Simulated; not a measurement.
**P2 (SMILES P#P): CCSD(T)/STO-3G**

What is the vertical ionisation energy of P2 at CCSD(T)/STO-3G? 

Program for the calculation: unnamed code.

36 further runs of the same task are left out: 13 that didn't finish, 23 set aside as unsound or not needed.

**What was measured.**

From NIST CCCBDB, for the gas: vertical ionisation energy 10.62 eV.

The results are compared with them further down.

### 1 The structure to begin with

P2 has 2 atoms, charge 0, and is taken as a singlet. SMILES: `P#P`. Geometry: the measured bond length.

Bond lengths: P1–P2 1.893 Å.

### 2 The energy at CCSD(T)/STO-3G

The input, molecule.yaml:

```yaml
crystal:
  periodic: [false, false, false]
  atoms:
    - symbol: P
      position_ang: [0.000000, 0.000000, 0.000000]
    - symbol: P
      position_ang: [0.000000, 0.000000, 1.893400]
basis:
  gaussian:
    orbitals: STO-3G
correlation:
  method: ccsd_t
  frozen_orbitals: {P: 5}
accuracy: high
scf:
  omitted_lower_state_checks: [cluster_reference, increment]
```

On the command line:

```bash
$ dft run molecule.yaml --threads 1 --pin off --max-ram 2610MiB --events-out events.jsonl --progress --plain --runs-dir runs
```

The log of the run, cut to the lines that bear on the results:

```text
Warning: RAYON_NUM_THREADS=1 ignored (pool sized by the plan → 1); use --threads N
Functional definition: HF
  name "HF"
[...]
299 factors; integrals over basis functions are off by at most 6.0e-9 eV
[...]
mean field -18333.83229095 eV, -673.7559095744 hartree, gradient 1.8e-8 eV, S^2 0.000000; 0 other end points of the search recorded, 0 dependent functions left out; unrestricted orbitals would lower it
10 core orbitals not correlated: weight in the atoms' cores, before any rotation towards them, 0.999 or more for the frozen orbitals, at most 0.000 for the correlated occupied ones
reference -18333.83229095 eV, -673.7559095744 hartree; 5, 5 occupied and 3, 3 virtual orbitals, 299 factors
second order -4.21532351 eV of doubles, -0.00000000 eV of singles
cycle   1  -3.51644220 eV  change    7.0e-1 eV  update   9.6e-2
[...]
cycle  22  -3.88822726 eV  change  -4.9e-10 eV  update  1.0e-10
perturbative correction -0.04467131 eV, -0.0016416405 hartree
Total energy: -18337.76518952 eV, -673.9004409310 hartree
Checks for a lower state left out: cluster_reference, increment
```

Run time: 0.14 s. Hardware: 1 thread of Arm Neoverse V2, shared host.

### 3 The doublet cation at the same level

Changes to molecule.yaml since step 2:

```diff
@@ -10,2 +10,4 @@
     orbitals: STO-3G
+accuracy: high
+total_charge: 1
 correlation:
@@ -13,4 +15,6 @@
   frozen_orbitals: {P: 5}
-accuracy: high
 scf:
   omitted_lower_state_checks: [cluster_reference, increment]
+magnetization:
+  spin_polarized: true
+  initial_magnetization: 1
```

On the command line:

```bash
$ dft run molecule.yaml --threads 1 --pin off --max-ram 2610MiB --events-out events.jsonl --progress --plain --runs-dir runs
```

The log of the run:

```text
Warning: RAYON_NUM_THREADS=1 ignored (pool sized by the plan → 1); use --threads N
[... 15 lines left out ...]
10 core orbitals not correlated: weight in the atoms' cores, before any rotation towards them, 1.000 or more for the frozen orbitals, at most 0.000 for the correlated occupied ones
[... 35 lines left out ...]
Total energy: -18331.63134357 eV, -673.6750262503 hartree
Checks for a lower state left out: cluster_reference, increment
```

It took 0.71 s on 1 thread of Arm Neoverse V2, shared host.

### 4 Summary of results

Level: CCSD(T)/STO-3G, 10 core orbitals frozen.

```
                                                    quantity          value
                                    singlet P2: total energy  -673.90044 Eh
    singlet P2: correlation energy (10 core orbitals frozen)     -144.5 mEh
                                  singlet P2: (T) correction      -1.64 mEh
                                   singlet P2: T1 diagnostic          0.005
                                doublet cation: total energy  -673.67503 Eh
doublet cation: correlation energy (10 core orbitals frozen)     -104.1 mEh
                              doublet cation: (T) correction      -2.23 mEh
           doublet cation: ⟨S²⟩ of the reference determinant          2.034
                               doublet cation: T1 diagnostic          0.144
          vertical ionisation energy (to the doublet cation)       6.134 eV
```

Removing an electron at fixed nuclei costs 6.13 eV (141 kcal/mol). The measured vertical value is 10.62 eV (NIST CCCBDB): this level is 4.49 eV (42 %) too low. In a minimal basis such a difference can be off by several eV, whatever the method. The restricted solution (singlet P2) is unstable to spin breaking: an unrestricted one lies lower. The triples (singlet P2) make up 1.1 % of the correlation energy. ⟨S²⟩ (doublet cation) is 2.03 where a pure doublet has 0.75: the reference is spin-contaminated.
